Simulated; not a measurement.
# AlPH (quartet): one geometry, many settings at distance P2–H3 = 1.307 Å, part 2 of 2

Gaussian basis; the settings change from run to run. Earlier steps stand in the parts before.

### 6 MRCISD+Q(3,6)/6-31G

File in.yaml:

```yaml
crystal:
  periodic: [false, false, false]
  atoms:
    - {symbol: Al, position_ang: [0.000000, 0.036909, 1.300162]}
    - {symbol: P, position_ang: [0.000000, -0.071578, -1.089057]}
    - {symbol: H, position_ang: [0.000000, 1.211583, -1.337545]}
basis:
  gaussian: {orbitals: 6-31G}
magnetization: {spin_polarized: false, initial_magnetization: 3}
correlation: {method: fic_mrcisd_q, electrons: all, active_space: {window: {electrons: 3, orbitals: 6}, states: [{multiplicity: 4, weights: [1, 0.5, 0.5, 1]}]}}
accuracy: high
scf: {lower_state_search: full}
```

On the command line:

```
$ dft run in.yaml --threads 1 --pin off --events-out ev --progress --plain --max-ram 2393MiB
```

The log of the run:

```text
Functional definition: HF
  name "HF"
  cite "Fock, Z. Phys. 61, 126 (1930) doi:10.1007/BF01340294"
  parent pbe
  exchange = exact_x
  correlation = 0
586 factors; integrals over basis functions are off by at most 2.9e-9 eV
mean field evaluation 1: about -15865.5937 eV, gradient 7.2e0 eV
mean field evaluation 2: about -15865.5977 eV, gradient 7.2e0 eV
mean field evaluation 4: about -15866.2187 eV, gradient 9.9e-1 eV
mean field evaluation 8: about -15866.3215 eV, gradient 1.8e-1 eV
mean field evaluation 16: about -15866.3220 eV, gradient 2.4e-8 eV
mean field evaluation 32: about -15866.1273 eV, gradient 1.7e-1 eV
mean field evaluation 64: about -15839.1872 eV, gradient 8.4e1 eV
mean field evaluation 96: about -15866.3220 eV, gradient 1.1e-4 eV
mean field evaluation 128: about -15866.3220 eV, gradient 8.7e-3 eV
mean field evaluation 160: about -15866.3220 eV, gradient 2.0e-2 eV
mean field -15866.32197384 eV, -583.0765779594 hartree, gradient 2.4e-8 eV, S^2 3.750000; 11 other end points of the search recorded, 0 dependent functions left out
reference -15866.32197384 eV, -583.0765779594 hartree; 16, 13 occupied and 12, 15 virtual orbitals, 586 factors
state -15866.30340767 eV, -583.0758956651 hartree
state -15866.08202843 eV, -583.0677601282 hartree
state -15863.15882253 eV, -582.9603342929 hartree
state -15862.48869896 eV, -582.9357077059 hartree
contracted CI cycle   1: correlation 0.00000000 eV, 0.0000000000 hartree, residual 1.10e1 eV
contracted CI cycle   2: correlation -2.06815260 eV, -0.0760032064 hartree, residual 2.17e0 eV
contracted CI cycle   3: correlation -2.16798652 eV, -0.0796720350 hartree, residual 5.61e-1 eV
contracted CI cycle   4: correlation -2.17713953 eV, -0.0800084019 hartree, residual 2.04e-1 eV
contracted CI cycle   5: correlation -2.17873403 eV, -0.0800669987 hartree, residual 1.03e-1 eV
contracted CI cycle   6: correlation -2.17909296 eV, -0.0800801894 hartree, residual 4.33e-2 eV
contracted CI cycle   7: correlation -2.17914591 eV, -0.0800821351 hartree, residual 1.32e-2 eV
contracted CI cycle   8: correlation -2.17915053 eV, -0.0800823050 hartree, residual 4.38e-3 eV
contracted CI cycle   9: correlation -2.17915107 eV, -0.0800823249 hartree, residual 1.52e-3 eV
contracted CI cycle  10: correlation -2.17915113 eV, -0.0800823271 hartree, residual 4.98e-4 eV
contracted CI cycle  11: correlation -2.17915114 eV, -0.0800823273 hartree, residual 1.59e-4 eV
contracted CI cycle  12: correlation -2.17915114 eV, -0.0800823274 hartree, residual 5.01e-5 eV
contracted CI cycle  13: correlation -2.17915114 eV, -0.0800823274 hartree, residual 1.66e-5 eV
contracted CI cycle  14: correlation -2.17915114 eV, -0.0800823274 hartree, residual 6.94e-6 eV
contracted CI cycle  15: correlation -2.17915114 eV, -0.0800823274 hartree, residual 2.92e-6 eV
state -15866.30340767 eV, -583.0758956651 hartree; corrected -15868.64234855 eV, -583.1618501570 hartree
contracted CI cycle   1: correlation 0.00000000 eV, 0.0000000000 hartree, residual 1.09e1 eV
contracted CI cycle   2: correlation -2.04461493 eV, -0.0751382128 hartree, residual 2.17e0 eV
contracted CI cycle   3: correlation -2.14126060 eV, -0.0786898758 hartree, residual 5.88e-1 eV
contracted CI cycle   4: correlation -2.15117376 eV, -0.0790541774 hartree, residual 1.96e-1 eV
contracted CI cycle   5: correlation -2.15280394 eV, -0.0791140857 hartree, residual 9.61e-2 eV
contracted CI cycle   6: correlation -2.15308055 eV, -0.0791242508 hartree, residual 3.88e-2 eV
contracted CI cycle   7: correlation -2.15311669 eV, -0.0791255788 hartree, residual 1.21e-2 eV
contracted CI cycle   8: correlation -2.15312106 eV, -0.0791257397 hartree, residual 4.84e-3 eV
contracted CI cycle   9: correlation -2.15312178 eV, -0.0791257658 hartree, residual 2.04e-3 eV
contracted CI cycle  10: correlation -2.15312188 eV, -0.0791257697 hartree, residual 7.43e-4 eV
contracted CI cycle  11: correlation -2.15312190 eV, -0.0791257703 hartree, residual 2.90e-4 eV
contracted CI cycle  12: correlation -2.15312190 eV, -0.0791257704 hartree, residual 1.20e-4 eV
contracted CI cycle  13: correlation -2.15312190 eV, -0.0791257704 hartree, residual 5.01e-5 eV
contracted CI cycle  14: correlation -2.15312190 eV, -0.0791257704 hartree, residual 1.56e-5 eV
state -15866.08202843 eV, -583.0677601282 hartree; corrected -15868.39629414 eV, -583.1528078243 hartree
contracted CI cycle   1: correlation 0.00000000 eV, 0.0000000000 hartree, residual 1.12e1 eV
contracted CI cycle   2: correlation -2.40278008 eV, -0.0883005395 hartree, residual 2.44e0 eV
contracted CI cycle   3: correlation -2.56689446 eV, -0.0943316316 hartree, residual 8.53e-1 eV
contracted CI cycle   4: correlation -2.59172258 eV, -0.0952440482 hartree, residual 3.40e-1 eV
contracted CI cycle   5: correlation -2.59643462 eV, -0.0954172124 hartree, residual 1.63e-1 eV
contracted CI cycle   6: correlation -2.59732846 eV, -0.0954500604 hartree, residual 6.91e-2 eV
contracted CI cycle   7: correlation -2.59750272 eV, -0.0954564643 hartree, residual 3.25e-2 eV
contracted CI cycle   8: correlation -2.59756736 eV, -0.0954588399 hartree, residual 2.34e-2 eV
contracted CI cycle   9: correlation -2.59759793 eV, -0.0954599634 hartree, residual 1.66e-2 eV
contracted CI cycle  10: correlation -2.59760893 eV, -0.0954603674 hartree, residual 8.56e-3 eV
contracted CI cycle  11: correlation -2.59761146 eV, -0.0954604606 hartree, residual 3.45e-3 eV
contracted CI cycle  12: correlation -2.59761188 eV, -0.0954604760 hartree, residual 1.61e-3 eV
contracted CI cycle  13: correlation -2.59761200 eV, -0.0954604803 hartree, residual 9.52e-4 eV
contracted CI cycle  14: correlation -2.59761204 eV, -0.0954604817 hartree, residual 5.25e-4 eV
contracted CI cycle  15: correlation -2.59761205 eV, -0.0954604821 hartree, residual 2.40e-4 eV
contracted CI cycle  16: correlation -2.59761205 eV, -0.0954604822 hartree, residual 9.48e-5 eV
contracted CI cycle  17: correlation -2.59761205 eV, -0.0954604822 hartree, residual 4.63e-5 eV
contracted CI cycle  18: correlation -2.59761205 eV, -0.0954604822 hartree, residual 1.96e-5 eV
contracted CI cycle  19: correlation -2.59761205 eV, -0.0954604822 hartree, residual 7.21e-6 eV
contracted CI cycle  20: correlation -2.59761205 eV, -0.0954604822 hartree, residual 2.79e-6 eV
state -15863.15882253 eV, -582.9603342929 hartree; corrected -15866.11366735 eV, -583.0689228369 hartree
contracted CI cycle   1: correlation 0.00000000 eV, 0.0000000000 hartree, residual 1.11e1 eV
contracted CI cycle   2: correlation -2.44529124 eV, -0.0898627956 hartree, residual 2.89e0 eV
contracted CI cycle   3: correlation -2.71619272 eV, -0.0998182412 hartree, residual 1.58e0 eV
contracted CI cycle   4: correlation -2.82146261 eV, -0.1036868384 hartree, residual 9.13e-1 eV
contracted CI cycle   5: correlation -2.87721201 eV, -0.1057355910 hartree, residual 8.22e-1 eV
contracted CI cycle   6: correlation -2.93633492 eV, -0.1079083179 hartree, residual 1.01e0 eV
contracted CI cycle   7: correlation -2.97657977 eV, -0.1093872889 hartree, residual 5.53e-1 eV
contracted CI cycle   8: correlation -2.98749925 eV, -0.1097885724 hartree, residual 2.62e-1 eV
contracted CI cycle   9: correlation -2.99017911 eV, -0.1098870554 hartree, residual 1.36e-1 eV
contracted CI cycle  10: correlation -2.99076607 eV, -0.1099086258 hartree, residual 5.62e-2 eV
contracted CI cycle  11: correlation -2.99089573 eV, -0.1099133907 hartree, residual 3.60e-2 eV
contracted CI cycle  12: correlation -2.99095054 eV, -0.1099154051 hartree, residual 2.16e-2 eV
contracted CI cycle  13: correlation -2.99096582 eV, -0.1099159665 hartree, residual 9.94e-3 eV
contracted CI cycle  14: correlation -2.99096945 eV, -0.1099160999 hartree, residual 5.57e-3 eV
contracted CI cycle  15: correlation -2.99097053 eV, -0.1099161395 hartree, residual 3.53e-3 eV
contracted CI cycle  16: correlation -2.99097114 eV, -0.1099161619 hartree, residual 2.74e-3 eV
contracted CI cycle  17: correlation -2.99097142 eV, -0.1099161721 hartree, residual 1.63e-3 eV
contracted CI cycle  18: correlation -2.99097152 eV, -0.1099161759 hartree, residual 9.03e-4 eV
contracted CI cycle  19: correlation -2.99097155 eV, -0.1099161771 hartree, residual 5.12e-4 eV
contracted CI cycle  20: correlation -2.99097156 eV, -0.1099161774 hartree, residual 2.41e-4 eV
contracted CI cycle  21: correlation -2.99097156 eV, -0.1099161775 hartree, residual 1.01e-4 eV
contracted CI cycle  22: correlation -2.99097156 eV, -0.1099161775 hartree, residual 4.12e-5 eV
contracted CI cycle  23: correlation -2.99097156 eV, -0.1099161775 hartree, residual 2.12e-5 eV
contracted CI cycle  24: correlation -2.99097156 eV, -0.1099161775 hartree, residual 1.67e-5 eV
contracted CI cycle  25: correlation -2.99097156 eV, -0.1099161775 hartree, residual 1.22e-5 eV
contracted CI cycle  26: correlation -2.99097156 eV, -0.1099161775 hartree, residual 6.84e-6 eV
contracted CI cycle  27: correlation -2.99097156 eV, -0.1099161775 hartree, residual 3.20e-6 eV
contracted CI cycle  28: correlation -2.99097156 eV, -0.1099161775 hartree, residual 1.25e-6 eV
contracted CI cycle  29: correlation 2.58918266 eV, 0.0951507076 hartree, residual 1.54e1 eV
contracted CI cycle  30: correlation -2.99097156 eV, -0.1099161775 hartree, residual 6.95e-7 eV
contracted CI cycle  31: correlation 2.58916914 eV, 0.0951502109 hartree, residual 1.54e1 eV
contracted CI cycle  32: correlation -2.99097156 eV, -0.1099161775 hartree, residual 6.89e-7 eV
contracted CI cycle  33: correlation 2.58913158 eV, 0.0951488306 hartree, residual 1.54e1 eV
contracted CI cycle  34: correlation -2.99097156 eV, -0.1099161775 hartree, residual 6.80e-7 eV
contracted CI cycle  35: correlation 2.58902657 eV, 0.0951449716 hartree, residual 1.54e1 eV
contracted CI cycle  36: correlation -2.99097156 eV, -0.1099161775 hartree, residual 6.65e-7 eV
contracted CI cycle  37: correlation 2.58873091 eV, 0.0951341063 hartree, residual 1.54e1 eV
contracted CI cycle  38: correlation -2.99097156 eV, -0.1099161775 hartree, residual 6.43e-7 eV
contracted CI cycle  39: correlation 2.58789492 eV, 0.0951033842 hartree, residual 1.54e1 eV
contracted CI cycle  40: correlation -2.99097156 eV, -0.1099161775 hartree, residual 6.17e-7 eV
contracted CI cycle  41: correlation 2.58556510 eV, 0.0950177648 hartree, residual 1.55e1 eV
contracted CI cycle  42: correlation -2.99097156 eV, -0.1099161775 hartree, residual 6.10e-7 eV
contracted CI cycle  43: correlation 2.57957102 eV, 0.0947974864 hartree, residual 1.55e1 eV
contracted CI cycle  44: correlation -2.99097156 eV, -0.1099161775 hartree, residual 6.81e-7 eV
contracted CI cycle  45: correlation 2.56739234 eV, 0.0943499282 hartree, residual 1.55e1 eV
contracted CI cycle  46: correlation -2.99097156 eV, -0.1099161775 hartree, residual 8.51e-7 eV
contracted CI cycle  47: correlation 2.55115247 eV, 0.0937531241 hartree, residual 1.54e1 eV
contracted CI cycle  48: correlation -2.99097156 eV, -0.1099161775 hartree, residual 1.03e-6 eV
contracted CI cycle  49: correlation 2.53666549 eV, 0.0932207372 hartree, residual 1.53e1 eV
contracted CI cycle  50: correlation -2.99097156 eV, -0.1099161775 hartree, residual 1.15e-6 eV
contracted CI cycle  51: correlation -2.99097156 eV, -0.1099161775 hartree, residual 3.44e-7 eV
contracted CI cycle  52: correlation 2.86095429 eV, 0.1051381311 hartree, residual 1.49e1 eV
contracted CI cycle  53: correlation -2.99097156 eV, -0.1099161775 hartree, residual 4.37e-7 eV
contracted CI cycle  54: correlation 2.85969221 eV, 0.1050917503 hartree, residual 1.49e1 eV
contracted CI cycle  55: correlation -2.99097156 eV, -0.1099161775 hartree, residual 3.47e-7 eV
contracted CI cycle  56: correlation 2.85698420 eV, 0.1049922330 hartree, residual 1.48e1 eV
contracted CI cycle  57: correlation -2.99097156 eV, -0.1099161775 hartree, residual 1.27e-7 eV
contracted CI cycle  58: correlation 2.82057347 eV, 0.1036541633 hartree, residual 1.43e1 eV
contracted CI cycle  59: correlation -2.99097156 eV, -0.1099161775 hartree, residual 1.17e-7 eV
contracted CI cycle  60: correlation -2.99097156 eV, -0.1099161775 hartree, residual 4.30e-8 eV
contracted CI cycle  61: correlation -2.99097156 eV, -0.1099161775 hartree, residual 2.51e-8 eV
state -15862.48869896 eV, -582.9357077059 hartree; corrected -15868.59715730 eV, -583.1601894092 hartree
WARN: the results are in doubt because the state at -15862.48869896 eV, -582.9357077059 hartree has the weight 0.49 in contracted CI; more orbitals belong in the active space
Total energy: -15868.16482886 eV, -583.1443016323 hartree
In doubt: the state at -15862.48869896 eV, -582.9357077059 hartree has the weight 0.49 in contracted CI; more orbitals belong in the active space
```

Wall time 7.5 s (1 thread of Arm Neoverse V2, shared host).

From the report: 10 determinants; active occupations (of the averaged states) 1.00, 0.67, 0.67, 0.50, 0.17, 0.00. The program marks this result as in doubt; its last lines say why.

### 7 CCSDT on UHF/6-31G*

File in.yaml:

```yaml
crystal:
  periodic: [false, false, false]
  atoms:
    - {symbol: Al, position_ang: [0.000000, 0.036909, 1.300162]}
    - {symbol: P, position_ang: [0.000000, -0.071578, -1.089057]}
    - {symbol: H, position_ang: [0.000000, 1.211583, -1.337545]}
basis:
  gaussian: {orbitals: "6-31G*", fitting: {mean_field: def2-universal-jkfit}}
magnetization: {spin_polarized: true, initial_magnetization: 3}
correlation: {method: ccsdt, electrons: outside_noble_gas}
output: {forces: true}
```

Same command.

The log of the run:

```text
Functional definition: HF
  name "HF"
  cite "Fock, Z. Phys. 61, 126 (1930) doi:10.1007/BF01340294"
  parent pbe
  exchange = exact_x
  correlation = 0
274 factors; integrals over basis functions are off by at most 6.3e-2 eV
mean field evaluation 1: about -15866.5460 eV, gradient 6.8e0 eV
mean field evaluation 2: about -15867.2075 eV, gradient 2.8e0 eV
mean field evaluation 4: about -15867.4623 eV, gradient 7.5e-1 eV
mean field evaluation 8: about -15867.5164 eV, gradient 1.0e-5 eV
mean field evaluation 16: about -15867.5158 eV, gradient 1.0e-1 eV
mean field evaluation 32: about -15867.3353 eV, gradient 3.1e-1 eV
mean field evaluation 64: about -15865.6305 eV, gradient 1.1e-1 eV
mean field evaluation 96: about -15863.9124 eV, gradient 4.0e0 eV
mean field evaluation 128: about -15861.2848 eV, gradient 4.4e0 eV
mean field evaluation 160: about -15867.3150 eV, gradient 2.2e-1 eV
mean field evaluation 192: about -15864.6665 eV, gradient 1.8e0 eV
mean field evaluation 224: about -15864.8017 eV, gradient 4.5e0 eV
mean field evaluation 256: about -15863.1060 eV, gradient 4.4e0 eV
mean field evaluation 288: about -15865.0653 eV, gradient 1.1e-1 eV
mean field evaluation 320: about -15864.1351 eV, gradient 3.5e-3 eV
mean field -15867.51641434 eV, -583.1204728379 hartree, gradient 1.6e-6 eV, S^2 3.780340; 12 other end points of the search recorded, 0 dependent functions left out
determinant -15867.51641434 eV, -583.1204728379 hartree, with singles and doubles -15871.24860568 eV, -583.2576283400 hartree
determinant -15867.31869732 eV, -583.1132068717 hartree, with singles and doubles -15870.99741936 eV, -583.2483974131 hartree
determinant -15865.63175934 eV, -583.0512130442 hartree, with singles and doubles -15869.24089244 eV, -583.1838462392 hartree
determinant -15865.06583108 eV, -583.0304155644 hartree, with singles and doubles -15868.56804460 eV, -583.1591195373 hartree
determinant -15864.68963747 eV, -583.0165907040 hartree, with singles and doubles -15867.93868724 eV, -583.1359910811 hartree
determinant -15864.56318803 eV, -583.0119437728 hartree, with singles and doubles -15868.57038026 eV, -583.1592053710 hartree
determinant -15864.13507715 eV, -582.9962109882 hartree, with singles and doubles -15868.30584708 eV, -583.1494839560 hartree
determinant -15867.51641434 eV, -583.1204728379 hartree, with singles and doubles -15871.24988894 eV, -583.2576754989 hartree
determinant -15867.31869732 eV, -583.1132068717 hartree, with singles and doubles -15870.99827503 eV, -583.2484288584 hartree
10 core orbitals not correlated: weight in the atoms' cores, before any rotation towards them, 1.000 or more for the frozen orbitals, at most 0.000 for the correlated occupied ones
reference -15867.51641434 eV, -583.1204728379 hartree; 6, 3 occupied and 24, 27 virtual orbitals, 274 factors
second order -2.93628905 eV of doubles, -0.00000000 eV of singles
cycle   1  -3.45405594 eV  change   -5.2e-1 eV  update   7.7e-2
cycle   2  -3.79605927 eV  change   -3.4e-1 eV  update   4.1e-2
cycle   3  -3.87751919 eV  change   -8.1e-2 eV  update   2.4e-2
cycle   4  -3.88238435 eV  change   -4.9e-3 eV  update   1.3e-2
cycle   5  -3.88998513 eV  change   -7.6e-3 eV  update   6.6e-3
cycle   6  -3.89202659 eV  change   -2.0e-3 eV  update   3.5e-3
cycle   7  -3.89210418 eV  change   -7.8e-5 eV  update   1.6e-3
cycle   8  -3.89349150 eV  change   -1.4e-3 eV  update   8.4e-4
cycle   9  -3.89337011 eV  change    1.2e-4 eV  update   3.9e-4
cycle  10  -3.89307342 eV  change    3.0e-4 eV  update   2.0e-4
cycle  11  -3.89315390 eV  change   -8.0e-5 eV  update   1.1e-4
cycle  12  -3.89321697 eV  change   -6.3e-5 eV  update   6.9e-5
cycle  13  -3.89328472 eV  change   -6.8e-5 eV  update   4.2e-5
cycle  14  -3.89328723 eV  change   -2.5e-6 eV  update   2.6e-5
cycle  15  -3.89326585 eV  change    2.1e-5 eV  update   1.4e-5
cycle  16  -3.89326164 eV  change    4.2e-6 eV  update   6.5e-6
cycle  17  -3.89326092 eV  change    7.3e-7 eV  update   3.6e-6
cycle  18  -3.89326184 eV  change   -9.2e-7 eV  update   1.8e-6
cycle  19  -3.89326293 eV  change   -1.1e-6 eV  update   9.8e-7
cycle  20  -3.89326287 eV  change    6.5e-8 eV  update   5.6e-7
cycle  21  -3.89326281 eV  change    6.1e-8 eV  update   3.1e-7
cycle  22  -3.89326275 eV  change    5.5e-8 eV  update   1.6e-7
cycle  23  -3.89326280 eV  change   -4.7e-8 eV  update   8.0e-8
the calculation of the forces begins
Total energy: -15871.40967714 eV, -583.2635476070 hartree
Atom 0 at     0.000000     0.036909     1.300162 Å, force    -0.000000     0.002114     0.296275 eV/Å
Atom 1 at     0.000000    -0.071578    -1.089057 Å, force     0.000000    -3.517471     0.405598 eV/Å
Atom 2 at     0.000000     1.211583    -1.337545 Å, force     0.000000     3.515357    -0.701873 eV/Å
Dipole moment:     0.000000     0.147542    -0.066859 e Å
```

Run time: 31 s. Hardware: 1 thread of Arm Neoverse V2, shared host; peak memory 0.37 GiB.

From the report: ⟨S²⟩ of the determinant 3.780 (pure quartet: 3.75); correlation -3.8933 eV; T1 0.035; largest double amplitude 0.07.

### 8 The runs in one table

 † marks a result that the program doubts.

```csv
level,correlated,functions,energy (eV),time
"NEVPT2(5,7)/6-31G (excited root 2 of an average)",outside noble gas,28,-15866.1190,2.7 s
HF/aug-cc-pVDZ,,63,-15868.3713,2.8 s
BCCD(T) on UHF/6-31G (beside a point charge),valence,28,-15868.9602,1.7 s
"CASSCF(3,4)/def2-SVP",,41,-15863.1102,1 s
"MRCISD+Q(3,6)/6-31G (mean of several states) †",all,28,-15868.1648,7.5 s
CCSDT on UHF/6-31G*,outside noble gas,40,-15871.4097,31 s
```

### 9 Summary of results

The summary covers parts 1 to 2.

| quantity | value |
| --- | --- |
| runs | 6 |
| quickest | CASSCF(3,4)/def2-SVP, 1 s |
| slowest | CCSDT on UHF/6-31G*, 31 s |

In words: Total energies in different bases, with other cores or another treatment of relativity can't be set against each other. CCSDT on UHF/6-31G* took 30 times as long as CASSCF(3,4)/def2-SVP; the jobs differ in more than the method.
